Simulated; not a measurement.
# BH₄ (doublet): wave-function methods side by side at distance H1–H2 along a hydrogen transfer = 1.106 Å, cc-pVTZ

Aim: climb from Hartree-Fock through coupled cluster and multireference methods for BH₄ (doublet) at one geometry and basis, and see what each rung misses.

The runs use an electronic-structure code, Gaussian basis; cc-pVTZ, core rule «outside noble gas», up to 1 orbitals frozen.

Plan: UHF; CCSD(T) on ROHF; CCSD(T) on UHF; BCCD(T) on ROHF; CCSDT(Q) on ROHF; CCSDT(Q) on UHF; CASSCF and MRCISD+Q, 3 electrons in 3 orbitals; CASSCF and NEVPT2, 3 electrons in 3 orbitals; CASSCF and MRCISD+Q, 7 electrons in 8 orbitals; CASSCF and NEVPT2, 7 electrons in 8 orbitals.

2 further runs of the same task are left out: 2 for a known fault of the program.

## (1) The system

The geometry derives from fragments relaxed apart (PBE0/def2-TZVP) and kept rigid, so it is no stationary point. A hydrogen atom is moved between rigid fragments.

5 atoms, charge 0, spin multiplicity 2.

Atoms are counted from 1 here; the program's logs count them from 0.

Bond lengths: H2–B3 1.315 Å, B3–H4 1.191 Å, B3–H5 1.191 Å. Angles: H2–B3–H4 115.3°, H2–B3–H5 115.3°, H4–B3–H5 129.4°.

In the tables R marks a restricted open-shell determinant and U an unrestricted one; 'pair' is the active space of 3 electrons in 3 orbitals; 'valence' is the active space of 7 electrons in 8 orbitals; energies count from the table's Hartree-Fock row.

## (2) UHF

Input file in.yaml:

```yaml
crystal:
  periodic: [false, false, false]
  atoms:
    - {symbol: H, position_ang: [-2.236436, 0.000000, 0.000000]}
    - {symbol: H, position_ang: [-1.130436, 0.000000, 0.000000]}
    - {symbol: B, position_ang: [0.184564, 0.000000, 0.000000]}
    - {symbol: H, position_ang: [0.693637, 0.000000, 1.077008]}
    - {symbol: H, position_ang: [0.693637, 0.000000, -1.077008]}
basis:
  gaussian: {orbitals: cc-pVTZ}
magnetization: {spin_polarized: true, initial_magnetization: 1}
hamiltonian: {xc: hf}
output: {orbitals: {seedname: orbitals}}
```

The run is started by

```bash
dft run in.yaml --threads 1 --pin off --events-out ev --progress --plain --max-ram 2816MiB --backend cpu
```

The program printed:

```text
Functional definition: HF
  name "HF"
  cite "Fock, Z. Phys. 61, 126 (1930) doi:10.1007/BF01340294"
  parent pbe
  exchange = exact_x
  correlation = 0
493 factors; their error is unknown
mean field evaluation 1: about -730.1240 eV, gradient 8.6e0 eV
mean field evaluation 2: about -730.9520 eV, gradient 3.4e0 eV
mean field evaluation 4: about -731.1585 eV, gradient 5.0e-1 eV
mean field evaluation 8: about -731.1703 eV, gradient 1.7e-1 eV
mean field -731.17042998 eV, -26.8700176967 hartree, gradient 1.2e-5 eV, S^2 0.768785; 0 other end points of the search recorded, 0 dependent functions left out
reference -731.17042998 eV, -26.8700176967 hartree; 5, 4 occupied and 81, 82 virtual orbitals, 493 factors
Total energy: -731.17042998 eV, -26.8700176967 hartree
```

It took 0.24 s on 1 thread of AMD EPYC 7R13, shared host.

From the report: ⟨S²⟩ of the determinant 0.769 (pure doublet: 0.75).

## (3) CCSD(T) on ROHF

in.yaml: that of step 2 with these lines changed.

```diff
@@ -10,4 +10,4 @@
   gaussian: {orbitals: cc-pVTZ}
-magnetization: {spin_polarized: true, initial_magnetization: 1}
-hamiltonian: {xc: hf}
-output: {orbitals: {seedname: orbitals}}
+magnetization: {spin_polarized: false, initial_magnetization: 1}
+correlation: {method: ccsd_t, electrons: outside_noble_gas}
+output: {forces: true}
```

Same command.

The program printed (excerpt; [...] marks lines left out):

```text
Functional definition: HF
  name "HF"
  cite "Fock, Z. Phys. 61, 126 (1930) doi:10.1007/BF01340294"
  parent pbe
[...]
472 factors; integrals over basis functions are off by at most 1.3e-3 eV
[...]
mean field -731.02387820 eV, -26.8646320180 hartree, gradient 6.0e-6 eV, S^2 0.750000; 1 other end points of the search recorded, 0 dependent functions left out
determinant -731.02387820 eV, -26.8646320180 hartree, with singles and doubles -735.28913254 eV, -27.0213772240 hartree
determinant -728.66949831 eV, -26.7781101531 hartree, with singles and doubles -733.51487158 eV, -26.9561743365 hartree
1 core orbitals not correlated: weight in the atoms' cores, before any rotation towards them, 1.000 or more for the frozen orbitals, at most 0.000 for the correlated occupied ones
reference -731.02387820 eV, -26.8646320180 hartree; 4, 3 occupied and 81, 82 virtual orbitals, 472 factors
second order -3.38220020 eV of doubles, -0.07333144 eV of singles
cycle   1  -4.13291171 eV  change   -3.4e-1 eV  update   1.7e-2
[...]
cycle  10  -4.14402677 eV  change   -3.3e-7 eV  update   8.4e-7
perturbative correction -0.08998744 eV, -0.0033069775 hartree
[...]
Total energy: -735.25789241 eV, -27.0202291702 hartree
Atom 0 at    -2.236436     0.000000     0.000000 Å, force    -0.574139     0.000000     0.000000 eV/Å
Atom 1 at    -1.130436     0.000000     0.000000 Å, force     0.854129    -0.000000     0.000000 eV/Å
Atom 2 at     0.184564     0.000000     0.000000 Å, force    -0.727933    -0.000000    -0.000000 eV/Å
Atom 3 at     0.693637     0.000000     1.077008 Å, force     0.223972     0.000000    -0.186490 eV/Å
Atom 4 at     0.693637     0.000000    -1.077008 Å, force     0.223972     0.000000     0.186490 eV/Å
Dipole moment:     0.207131     0.000000    -0.000000 e Å
```

It took 13 s on 1 thread of AMD EPYC 7R13, shared host; peak memory 0.66 GiB.

From the report: correlation -4.2340 eV; T1 0.025; largest double amplitude 0.05.

## (4) CCSD(T) on UHF

in.yaml: that of step 3 with these lines changed.

```diff
@@ -10,3 +10,3 @@
   gaussian: {orbitals: cc-pVTZ}
-magnetization: {spin_polarized: false, initial_magnetization: 1}
+magnetization: {spin_polarized: true, initial_magnetization: 1}
 correlation: {method: ccsd_t, electrons: outside_noble_gas}
```

Same command.

The program printed (excerpt; [...] marks lines left out):

```text
Functional definition: HF
  name "HF"
  cite "Fock, Z. Phys. 61, 126 (1930) doi:10.1007/BF01340294"
  parent pbe
[...]
472 factors; integrals over basis functions are off by at most 1.3e-3 eV
[...]
mean field -731.17042978 eV, -26.8700176892 hartree, gradient 3.0e-6 eV, S^2 0.768785; 1 other end points of the search recorded, 0 dependent functions left out
determinant -731.17042978 eV, -26.8700176892 hartree, with singles and doubles -735.28704540 eV, -27.0213005229 hartree
determinant -728.81039254 eV, -26.7832879204 hartree, with singles and doubles -733.48815492 eV, -26.9551925173 hartree
1 core orbitals not correlated: weight in the atoms' cores, before any rotation towards them, 1.000 or more for the frozen orbitals, at most 0.000 for the correlated occupied ones
reference -731.17042978 eV, -26.8700176892 hartree; 4, 3 occupied and 81, 82 virtual orbitals, 472 factors
second order -3.31009478 eV of doubles, -0.00000000 eV of singles
cycle   1  -3.99171890 eV  change   -3.4e-1 eV  update   1.7e-2
[...]
cycle  10  -4.00095437 eV  change   -6.6e-7 eV  update   8.7e-7
perturbative correction -0.08627259 eV, -0.0031704592 hartree
[...]
Total energy: -735.25765673 eV, -27.0202205095 hartree
Atom 0 at    -2.236436     0.000000     0.000000 Å, force    -0.575854    -0.000000    -0.000000 eV/Å
Atom 1 at    -1.130436     0.000000     0.000000 Å, force     0.857322     0.000000    -0.000000 eV/Å
Atom 2 at     0.184564     0.000000     0.000000 Å, force    -0.729323    -0.000000    -0.000000 eV/Å
Atom 3 at     0.693637     0.000000     1.077008 Å, force     0.223927     0.000000    -0.186871 eV/Å
Atom 4 at     0.693637     0.000000    -1.077008 Å, force     0.223927    -0.000000     0.186871 eV/Å
Dipole moment:     0.207081     0.000000    -0.000000 e Å
```

Wall time 14 s (1 thread of AMD EPYC 7R13, shared host); peak memory 0.66 GiB.

From the report: ⟨S²⟩ of the determinant 0.769 (pure doublet: 0.75); correlation -4.0872 eV; T1 0.013; largest double amplitude 0.05.

## (5) BCCD(T) on ROHF

in.yaml: that of step 4 with these lines changed.

```diff
@@ -10,4 +10,3 @@
   gaussian: {orbitals: cc-pVTZ}
-magnetization: {spin_polarized: true, initial_magnetization: 1}
-correlation: {method: ccsd_t, electrons: outside_noble_gas}
-output: {forces: true}
+magnetization: {spin_polarized: false, initial_magnetization: 1}
+correlation: {method: bccd_t, electrons: outside_noble_gas}
```

The run is started by

```bash
dft run in.yaml --threads 2 --pin off --events-out ev --progress --plain --max-ram 16896MiB --backend cuda --devices 0, --max-vram 18GiB
```

The program printed (excerpt; [...] marks lines left out):

```text
Functional definition: HF
  name "HF"
  cite "Fock, Z. Phys. 61, 126 (1930) doi:10.1007/BF01340294"
  parent pbe
[...]
472 factors; integrals over basis functions are off by at most 1.3e-3 eV
[...]
mean field -731.02387820 eV, -26.8646320180 hartree, gradient 6.0e-6 eV, S^2 0.750000; 1 other end points of the search recorded, 0 dependent functions left out
determinant -731.02387820 eV, -26.8646320180 hartree, with singles and doubles -735.28913205 eV, -27.0213772061 hartree
determinant -728.66949831 eV, -26.7781101531 hartree, with singles and doubles -733.51487092 eV, -26.9561743122 hartree
1 core orbitals not correlated: weight in the atoms' cores, before any rotation towards them, 1.000 or more for the frozen orbitals, at most 0.000 for the correlated occupied ones
reference -731.02387820 eV, -26.8646320180 hartree; 4, 3 occupied and 81, 82 virtual orbitals, 472 factors
second order -3.38220020 eV of doubles, -0.07333144 eV of singles
cycle   1  -4.13906872 eV  change   -3.5e-1 eV  update   1.8e-2
[...]
cycle   9  -4.14467632 eV  change   -1.5e-6 eV  update   3.9e-6
perturbative correction -0.08934747 eV, -0.0032834590 hartree
Total energy: -735.25790199 eV, -27.0202295224 hartree
```

It took 1.7 s on 1 × H100 (card shared with other runs) with 2 threads of AMD EPYC 7R13, shared host; peak host memory 0.83 GiB.

From the report: correlation -4.2340 eV; largest double amplitude 0.05.

## (6) CCSDT(Q) on ROHF

in.yaml: that of step 5 with these lines changed.

```diff
@@ -11,2 +11,2 @@
 magnetization: {spin_polarized: false, initial_magnetization: 1}
-correlation: {method: bccd_t, electrons: outside_noble_gas}
+correlation: {method: ccsdt_q, electrons: outside_noble_gas}
```

The command is unchanged.

The program printed (excerpt; [...] marks lines left out):

```text
Functional definition: HF
  name "HF"
  cite "Fock, Z. Phys. 61, 126 (1930) doi:10.1007/BF01340294"
  parent pbe
[...]
1035 factors; integrals over basis functions are off by at most 2.3e-7 eV
[...]
mean field -731.02388235 eV, -26.8646321707 hartree, gradient 4.6e-6 eV, S^2 0.750000; 1 other end points of the search recorded, 0 dependent functions left out
determinant -731.02388235 eV, -26.8646321707 hartree, with singles and doubles -735.28915037 eV, -27.0213778793 hartree
determinant -728.66950859 eV, -26.7781105306 hartree, with singles and doubles -733.51489166 eV, -26.9561750743 hartree
1 core orbitals not correlated: weight in the atoms' cores, before any rotation towards them, 1.000 or more for the frozen orbitals, at most 0.000 for the correlated occupied ones
reference -731.02388235 eV, -26.8646321707 hartree; 4, 3 occupied and 81, 82 virtual orbitals, 1035 factors
second order -3.38221778 eV of doubles, -0.07333147 eV of singles
cycle   1  -3.93825077 eV  change   -4.8e-1 eV  update   5.5e-2
[...]
cycle  14  -4.24929584 eV  change    5.5e-8 eV  update   3.2e-7
perturbative correction -0.00190942 eV, -0.0000701699 hartree
Total energy: -735.27508761 eV, -27.0208610824 hartree
```

It took 5 s on 1 × H100 (card shared with other runs) with 2 threads of AMD EPYC 7R13, shared host; peak host memory 0.87 GiB.

From the report: correlation -4.2512 eV; T1 0.025; largest double amplitude 0.05.

## (7) CCSDT(Q) on UHF

in.yaml: that of step 6 with these lines changed.

```diff
@@ -10,3 +10,3 @@
   gaussian: {orbitals: cc-pVTZ}
-magnetization: {spin_polarized: false, initial_magnetization: 1}
+magnetization: {spin_polarized: true, initial_magnetization: 1}
 correlation: {method: ccsdt_q, electrons: outside_noble_gas}
```

Launched as before.

The program printed (excerpt; [...] marks lines left out):

```text
Functional definition: HF
  name "HF"
  cite "Fock, Z. Phys. 61, 126 (1930) doi:10.1007/BF01340294"
  parent pbe
[...]
1035 factors; integrals over basis functions are off by at most 2.3e-7 eV
[...]
mean field -731.17043390 eV, -26.8700178408 hartree, gradient 2.9e-6 eV, S^2 0.768785; 0 other end points of the search recorded, 0 dependent functions left out
1 core orbitals not correlated: weight in the atoms' cores, before any rotation towards them, 1.000 or more for the frozen orbitals, at most 0.000 for the correlated occupied ones
reference -731.17043390 eV, -26.8700178408 hartree; 4, 3 occupied and 81, 82 virtual orbitals, 1035 factors
second order -3.31011192 eV of doubles, -0.00000000 eV of singles
cycle   1  -3.79366583 eV  change   -4.8e-1 eV  update   5.4e-2
[...]
cycle  14  -4.10297174 eV  change    1.5e-7 eV  update   3.3e-7
perturbative correction -0.00185316 eV, -0.0000681022 hartree
Total energy: -735.27525880 eV, -27.0208673733 hartree
```

Run time: 3.6 s. Hardware: 1 × H100 (card shared with other runs) with 2 threads of AMD EPYC 7R13, shared host; peak host memory 0.86 GiB.

From the report: ⟨S²⟩ of the determinant 0.769 (pure doublet: 0.75); correlation -4.1048 eV; T1 0.013; largest double amplitude 0.05.

(Part 1 of 2 ends here.)
